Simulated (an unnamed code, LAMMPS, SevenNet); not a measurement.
# fcc Ni, vacancy formation energy

Reference value: 1.79 eV (measured, not corrected to a static lattice, monovacancy; as tabulated in Nandi et al. (2010), arXiv:0904.3859).

| level (code) | value (eV) |
|---|---|
| ADP Ni.adp (LAMMPS) | 1.64 |
| SevenNet-0 | 1.30 |
| SevenNet-l3i5 | 1.33 |
| PBE (unnamed code) | 1.47 |
| r²SCAN (unnamed code) | ___ |

Problem. Complete the blanks.

Solution. 
- r²SCAN (unnamed code), value (eV): 1.52

Differences against the reference: ADP Ni.adp -0.15 eV, SevenNet-0 -0.49 eV, SevenNet-l3i5 -0.46 eV, PBE -0.32 eV, r²SCAN -0.27 eV.

Once the reference is moved by up to 0.20 eV (a margin picked here for doubts on the reference and the settings, and for temperature and zero-point motion) and values within 0.033 eV count as equal, the nearest can be ADP Ni.adp (-0.15 eV) or r²SCAN (-0.27 eV). By the same margin the farthest can be SevenNet-0 (-0.49 eV) or SevenNet-l3i5 (-0.46 eV).

Sites in the supercell: ADP Ni.adp 256, SevenNet-0 108, SevenNet-l3i5 108, PBE 256, r²SCAN 256. Each level is taken at its own relaxed cell. The unnamed code's density-functional and Hartree–Fock values are scalar-relativistic unless marked +SOC, with PAW data made under PBE.

Empirical potentials (ADP Ni.adp) are fitted to chosen data: where that held the value shown, agreement is built in, and what lay outside the fit can be far off. Machine-learned potentials (SevenNet-0, SevenNet-l3i5) are trained on DFT data: a solid inside that data is no test of them.

Differences are worked out from the printed values.
